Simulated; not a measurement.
# CH₅ (doublet): wave-function methods side by side at distance H1–H2 along a hydrogen transfer = 0.978 Å, 6-31G, part 2 of 2

Gaussian basis; 6-31G, core rule «outside noble gas», up to 1 orbitals frozen. Earlier steps stand in the parts before.

### Step 10. CASSCF and MRCISD+Q, 3 electrons in 3 orbitals

The input, in.yaml:

```yaml
crystal:
  periodic: [false, false, false]
  atoms:
    - {symbol: H, position_ang: [-2.154662, 0.000000, 0.000000]}
    - {symbol: H, position_ang: [-1.176662, 0.000000, 0.000000]}
    - {symbol: C, position_ang: [0.223338, 0.000000, 0.000000]}
    - {symbol: H, position_ang: [0.223338, -1.080023, 0.000000]}
    - {symbol: H, position_ang: [0.223338, 0.540011, 0.935327]}
    - {symbol: H, position_ang: [0.223338, 0.540012, -0.935327]}
basis:
  gaussian: {orbitals: 6-31G}
magnetization: {spin_polarized: false, initial_magnetization: 1}
correlation: {method: fic_mrcisd_q, electrons: outside_noble_gas, active_space: {window: {electrons: 3, orbitals: 3}}}
```

Started as:

```console
$ dft run in.yaml --threads 1 --pin off --events-out ev --progress --plain --max-ram 2393MiB
```

The log of the run:

```text
Functional definition: HF
  name "HF"
  cite "Fock, Z. Phys. 61, 126 (1930) doi:10.1007/BF01340294"
  parent pbe
  exchange = exact_x
  correlation = 0
287 factors; integrals over basis functions are off by at most 6.0e-4 eV
mean field evaluation 1: about -1104.5754 eV, gradient 1.3e1 eV
mean field evaluation 2: about -1104.5720 eV, gradient 1.3e1 eV
mean field evaluation 4: about -1105.1234 eV, gradient 1.7e0 eV
mean field evaluation 8: about -1105.1454 eV, gradient 1.1e-2 eV
mean field -1105.14535832 eV, -40.6133428237 hartree, gradient 1.0e-6 eV, S^2 0.750000; 0 other end points of the search recorded, 0 dependent functions left out
reference -1105.14535832 eV, -40.6133428237 hartree; 6, 5 occupied and 13, 14 virtual orbitals, 287 factors
state -1105.97164638 eV, -40.6437083499 hartree
contracted CI cycle   1: correlation 0.00000000 eV, 0.0000000000 hartree, residual 1.36e1 eV
contracted CI cycle   2: correlation -2.71102063 eV, -0.0996281704 hartree, residual 2.48e0 eV
contracted CI cycle   3: correlation -2.81930026 eV, -0.1036073734 hartree, residual 6.15e-1 eV
contracted CI cycle   4: correlation -2.82634742 eV, -0.1038663520 hartree, residual 1.42e-1 eV
contracted CI cycle   5: correlation -2.82668237 eV, -0.1038786612 hartree, residual 4.61e-2 eV
contracted CI cycle   6: correlation -2.82671533 eV, -0.1038798724 hartree, residual 1.30e-2 eV
contracted CI cycle   7: correlation -2.82671852 eV, -0.1038799897 hartree, residual 3.27e-3 eV
contracted CI cycle   8: correlation -2.82671873 eV, -0.1038799972 hartree, residual 8.67e-4 eV
state -1105.97164638 eV, -40.6437083499 hartree; corrected -1108.93815590 eV, -40.7527255639 hartree
Total energy: -1108.93815590 eV, -40.7527255639 hartree
```

It took 0.27 s on 1 thread of Arm Neoverse V1, shared host.

From the report: 9 determinants; active occupations 1.96, 1.00, 0.04.

### Step 11. CASSCF and NEVPT2, 3 electrons in 3 orbitals

Changes to in.yaml since step 10:

```diff
@@ -12,2 +12,2 @@
 magnetization: {spin_polarized: false, initial_magnetization: 1}
-correlation: {method: fic_mrcisd_q, electrons: outside_noble_gas, active_space: {window: {electrons: 3, orbitals: 3}}}
+correlation: {method: sc_nevpt2, electrons: outside_noble_gas, active_space: {window: {electrons: 3, orbitals: 3}}}
```

Same command.

The log of the run:

```text
Functional definition: HF
  name "HF"
  cite "Fock, Z. Phys. 61, 126 (1930) doi:10.1007/BF01340294"
  parent pbe
  exchange = exact_x
  correlation = 0
287 factors; integrals over basis functions are off by at most 6.0e-4 eV
mean field evaluation 1: about -1104.5754 eV, gradient 1.3e1 eV
mean field evaluation 2: about -1104.5720 eV, gradient 1.3e1 eV
mean field evaluation 4: about -1105.1234 eV, gradient 1.7e0 eV
mean field evaluation 8: about -1105.1454 eV, gradient 1.1e-2 eV
mean field -1105.14535832 eV, -40.6133428237 hartree, gradient 1.0e-6 eV, S^2 0.750000; 0 other end points of the search recorded, 0 dependent functions left out
reference -1105.14535832 eV, -40.6133428237 hartree; 6, 5 occupied and 13, 14 virtual orbitals, 287 factors
state -1105.97164638 eV, -40.6437083499 hartree
state -1105.97164638 eV, -40.6437083499 hartree; corrected -1108.41181893 eV, -40.7333830372 hartree
Total energy: -1108.41181893 eV, -40.7333830372 hartree
```

Run time: 0.15 s. Hardware: 1 thread of Arm Neoverse V1, shared host.

From the report: 9 determinants; active occupations 1.96, 1.00, 0.04.

### Step 12. CASSCF and MRCISD+Q, 9 electrons in 9 orbitals

Changes to in.yaml since step 11:

```diff
@@ -12,2 +12,2 @@
 magnetization: {spin_polarized: false, initial_magnetization: 1}
-correlation: {method: sc_nevpt2, electrons: outside_noble_gas, active_space: {window: {electrons: 3, orbitals: 3}}}
+correlation: {method: fic_mrcisd_q, electrons: outside_noble_gas, active_space: {window: {electrons: 9, orbitals: 9}, shells: [{species: C, l: s, shell: 2}, {species: C, l: p, shell: 2}, {species: H, l: s, shell: 1}]}}
```

The command is unchanged.

The log of the run:

```text
Functional definition: HF
  name "HF"
  cite "Fock, Z. Phys. 61, 126 (1930) doi:10.1007/BF01340294"
  parent pbe
  exchange = exact_x
  correlation = 0
440 factors; integrals over basis functions are off by at most 1.4e-7 eV
mean field evaluation 1: about -1104.5754 eV, gradient 1.3e1 eV
mean field evaluation 2: about -1104.5720 eV, gradient 1.3e1 eV
mean field evaluation 4: about -1105.1234 eV, gradient 1.7e0 eV
mean field evaluation 8: about -1105.1453 eV, gradient 1.1e-2 eV
mean field -1105.14535064 eV, -40.6133425415 hartree, gradient 9.9e-7 eV, S^2 0.750000; 0 other end points of the search recorded, 0 dependent functions left out
reference -1105.14535064 eV, -40.6133425415 hartree; 6, 5 occupied and 13, 14 virtual orbitals, 440 factors
state -1107.80381279 eV, -40.7110392236 hartree
contracted CI cycle   1: correlation 0.00000000 eV, 0.0000000000 hartree, residual 8.42e0 eV
contracted CI cycle   2: correlation -1.07848139 eV, -0.0396334602 hartree, residual 1.79e0 eV
contracted CI cycle   3: correlation -1.12579411 eV, -0.0413721705 hartree, residual 3.28e-1 eV
contracted CI cycle   4: correlation -1.12735555 eV, -0.0414295522 hartree, residual 7.50e-2 eV
contracted CI cycle   5: correlation -1.12743481 eV, -0.0414324649 hartree, residual 1.59e-2 eV
contracted CI cycle   6: correlation -1.12743813 eV, -0.0414325871 hartree, residual 3.25e-3 eV
contracted CI cycle   7: correlation -1.12743828 eV, -0.0414325925 hartree, residual 6.22e-4 eV
state -1107.80381279 eV, -40.7110392236 hartree; corrected -1108.95308228 eV, -40.7532740983 hartree
Total energy: -1108.95308228 eV, -40.7532740983 hartree
Checks for a lower state left out: starts, orbital_swaps
```

It took 3.7 s on 1 thread of Arm Neoverse V1, shared host; peak memory 0.31 GiB.

From the report: 8,036 determinants; active occupations 1.98, 1.98, 1.98, 1.96, 1.00, 0.04, 0.02, 0.02, 0.02.

### Step 13. CASSCF and MRCISD+Q(relaxed), 9 electrons in 9 orbitals

Changes to in.yaml since step 12:

```diff
@@ -12,2 +12,2 @@
 magnetization: {spin_polarized: false, initial_magnetization: 1}
-correlation: {method: fic_mrcisd_q, electrons: outside_noble_gas, active_space: {window: {electrons: 9, orbitals: 9}, shells: [{species: C, l: s, shell: 2}, {species: C, l: p, shell: 2}, {species: H, l: s, shell: 1}]}}
+correlation: {method: fic_mrcisd_q_relaxed, electrons: outside_noble_gas, active_space: {window: {electrons: 9, orbitals: 9}, shells: [{species: C, l: s, shell: 2}, {species: C, l: p, shell: 2}, {species: H, l: s, shell: 1}]}}
```

Launched as before.

The log of the run:

```text
Functional definition: HF
  name "HF"
  cite "Fock, Z. Phys. 61, 126 (1930) doi:10.1007/BF01340294"
  parent pbe
  exchange = exact_x
  correlation = 0
440 factors; integrals over basis functions are off by at most 1.4e-7 eV
mean field evaluation 1: about -1104.5754 eV, gradient 1.3e1 eV
mean field evaluation 2: about -1104.5720 eV, gradient 1.3e1 eV
mean field evaluation 4: about -1105.1234 eV, gradient 1.7e0 eV
mean field evaluation 8: about -1105.1453 eV, gradient 1.1e-2 eV
mean field -1105.14535064 eV, -40.6133425415 hartree, gradient 9.9e-7 eV, S^2 0.750000; 0 other end points of the search recorded, 0 dependent functions left out
reference -1105.14535064 eV, -40.6133425415 hartree; 6, 5 occupied and 13, 14 virtual orbitals, 440 factors
state -1107.80381279 eV, -40.7110392236 hartree
contracted CI cycle   1: correlation 0.00000000 eV, 0.0000000000 hartree, residual 8.42e0 eV
contracted CI cycle   2: correlation -1.07848139 eV, -0.0396334602 hartree, residual 1.90e0 eV
contracted CI cycle   3: correlation -1.12687165 eV, -0.0414117692 hartree, residual 7.06e-1 eV
contracted CI cycle   4: correlation -1.13342219 eV, -0.0416524972 hartree, residual 2.40e-1 eV
contracted CI cycle   5: correlation -1.13418773 eV, -0.0416806303 hartree, residual 8.78e-2 eV
contracted CI cycle   6: correlation -1.13429677 eV, -0.0416846374 hartree, residual 3.25e-2 eV
contracted CI cycle   7: correlation -1.13431339 eV, -0.0416852481 hartree, residual 1.39e-2 eV
contracted CI cycle   8: correlation -1.13431731 eV, -0.0416853924 hartree, residual 7.33e-3 eV
contracted CI cycle   9: correlation -1.13431830 eV, -0.0416854287 hartree, residual 3.55e-3 eV
contracted CI cycle  10: correlation -1.13431852 eV, -0.0416854369 hartree, residual 1.74e-3 eV
contracted CI cycle  11: correlation -1.13431857 eV, -0.0416854387 hartree, residual 7.93e-4 eV
state -1107.80381279 eV, -40.7110392236 hartree; corrected -1108.96036435 eV, -40.7535417094 hartree
Total energy: -1108.96036435 eV, -40.7535417094 hartree
Checks for a lower state left out: starts, orbital_swaps
```

Wall time 4.8 s (1 thread of Arm Neoverse V1, shared host); peak memory 0.32 GiB.

From the report: 8,036 determinants; active occupations 1.98, 1.98, 1.98, 1.96, 1.00, 0.04, 0.02, 0.02, 0.02.

### Step 14. CASSCF and NEVPT2, 9 electrons in 9 orbitals

Changes to in.yaml since step 13:

```diff
@@ -12,2 +12,2 @@
 magnetization: {spin_polarized: false, initial_magnetization: 1}
-correlation: {method: fic_mrcisd_q_relaxed, electrons: outside_noble_gas, active_space: {window: {electrons: 9, orbitals: 9}, shells: [{species: C, l: s, shell: 2}, {species: C, l: p, shell: 2}, {species: H, l: s, shell: 1}]}}
+correlation: {method: sc_nevpt2, electrons: outside_noble_gas, active_space: {window: {electrons: 9, orbitals: 9}, shells: [{species: C, l: s, shell: 2}, {species: C, l: p, shell: 2}, {species: H, l: s, shell: 1}]}}
```

Same command.

The log of the run:

```text
Functional definition: HF
  name "HF"
  cite "Fock, Z. Phys. 61, 126 (1930) doi:10.1007/BF01340294"
  parent pbe
  exchange = exact_x
  correlation = 0
440 factors; integrals over basis functions are off by at most 1.4e-7 eV
mean field evaluation 1: about -1104.5754 eV, gradient 1.3e1 eV
mean field evaluation 2: about -1104.5720 eV, gradient 1.3e1 eV
mean field evaluation 4: about -1105.1234 eV, gradient 1.7e0 eV
mean field evaluation 8: about -1105.1453 eV, gradient 1.1e-2 eV
mean field -1105.14535064 eV, -40.6133425415 hartree, gradient 9.9e-7 eV, S^2 0.750000; 0 other end points of the search recorded, 0 dependent functions left out
reference -1105.14535064 eV, -40.6133425415 hartree; 6, 5 occupied and 13, 14 virtual orbitals, 440 factors
state -1107.80381279 eV, -40.7110392236 hartree
state -1107.80381279 eV, -40.7110392236 hartree; corrected -1108.70224357 eV, -40.7440559457 hartree
Total energy: -1108.70224357 eV, -40.7440559457 hartree
Checks for a lower state left out: starts, orbital_swaps
```

Run time: 2.3 s. Hardware: 1 thread of Arm Neoverse V1, shared host.

From the report: 8,036 determinants; active occupations 1.98, 1.98, 1.98, 1.96, 1.00, 0.04, 0.02, 0.02, 0.02.

### Step 15. Natural occupations

Natural occupations of the CASSCF valence state about the gap (report; correlated orbitals 1 to 9): 1.982, 1.977, 1.977, 1.956, 1.000, 0.045, 0.023, 0.020, 0.020. The count of effectively unpaired electrons, Σ n²(2 − n)², is 1.03; a single determinant of this spin has 1.

### Step 16. All levels against the top one

The yardstick is RCCSDTQ, where the cluster series has nearly closed. Rows without a time come out of other runs: HF, MP2 and CCSD of CCSD(T), CCSDT of CCSDT(Q), CASSCF and MRCISD of the multireference runs. The times of RCCSD(T), UCCSD(T) include forces.

Differences are taken before rounding.

```csv
method,energy from the lowest RHF (meV),from RCCSDTQ (meV),time
RHF,0.0,+3812.1,
UHF,-330.7,+3481.4,
RMP2,-3006.8,+805.3,
UMP2,-3026.4,+785.7,
CISD,-3545.8,+266.3,0.36 s
RCCSD,-3743.3,+68.8,
UCCSD,-3746.7,+65.4,
RCCSD(T),-3799.4,+12.7,1 s
UCCSD(T),-3798.1,+14.0,0.45 s
BCCD(T),-3798.8,+13.3,0.48 s
RCCSDT,-3809.0,+3.1,
UCCSDT,-3809.4,+2.7,
RCCSDT(Q),-3812.0,0.0,2.8 s
UCCSDT(Q),-3812.3,-0.2,2.4 s
RCCSDTQ,-3812.1,0,28 s
CASSCF pair,-826.3,+2985.8,
NEVPT2 pair,-3266.5,+545.6,0.15 s
MRCISD pair,-3653.0,+159.1,
MRCISD+Q pair,-3792.8,+19.3,0.27 s
CASSCF valence,-2658.5,+1153.6,
NEVPT2 valence,-3556.9,+255.2,2.3 s
MRCISD valence,-3785.9,+26.2,
MRCISD+Q valence,-3807.7,+4.4,3.7 s
MRCISD+Q(relaxed) valence,-3815.0,-2.9,4.8 s
```

Among the levels timed on like hardware and quicker than the yardstick, those that no quicker one beats, quickest first: NEVPT2 pair (0.15 s, +545.6 meV); MRCISD+Q pair (0.27 s, +19.3 meV); UCCSD(T) (0.45 s, +14.0 meV); BCCD(T) (0.48 s, +13.3 meV); RCCSD(T) (1 s, +12.7 meV); UCCSDT(Q) (2.4 s, -0.2 meV); RCCSDT(Q) (2.8 s, 0.0 meV).

### Step 17. Summary of results

This closing draws on all 2 parts.

```
                         quantity                                                                                                                                          value
     RCCSDTQ below the RHF energy                                                                                                                                     -3.8121 eV
                RMP2 from RCCSDTQ                                                                                                                                     +805.3 meV
                UMP2 from RCCSDTQ                                                                                                                                     +785.7 meV
               RCCSD from RCCSDTQ                                                                                                                                      +68.8 meV
            RCCSD(T) from RCCSDTQ                                                                                                                                      +12.7 meV
            UCCSD(T) from RCCSDTQ                                                                                                                                      +14.0 meV
           RCCSDT(Q) from RCCSDTQ                                                                                                                                        0.0 meV
           UCCSDT(Q) from RCCSDTQ                                                                                                                                       -0.2 meV
         NEVPT2 pair from RCCSDTQ                                                                                                                                     +545.6 meV
       MRCISD+Q pair from RCCSDTQ                                                                                                                                      +19.3 meV
      NEVPT2 valence from RCCSDTQ                                                                                                                                     +255.2 meV
levels within 1 kcal/mol (43 meV)  RCCSD(T), UCCSD(T), BCCD(T), RCCSDT, UCCSDT, RCCSDT(Q), UCCSDT(Q), MRCISD+Q pair, MRCISD valence, MRCISD+Q valence, MRCISD+Q(relaxed) valence
                    T1 diagnostic                                                                                                                                          0.030
   effectively unpaired electrons                                                                                                                                           1.03
```

**Reading.** RCCSD(T) lands +12.7 meV from the yardstick (0.3 % of the correlation energy). One determinant dominates. Of the multireference levels listed MRCISD+Q(relaxed) valence comes nearest in total energy (-2.9 meV), which doesn't show that its space is the better one. These misses are within one basis, not against nature; the frozen cores of restricted and unrestricted runs differ, which can shift their rows.

For cost: RCCSDT(Q) gets within 0.0 meV in 2.8 s, where RCCSDTQ took 28 s; the quickest level in the cost chart, NEVPT2 pair, takes 0.15 s and misses by 545.6 meV.
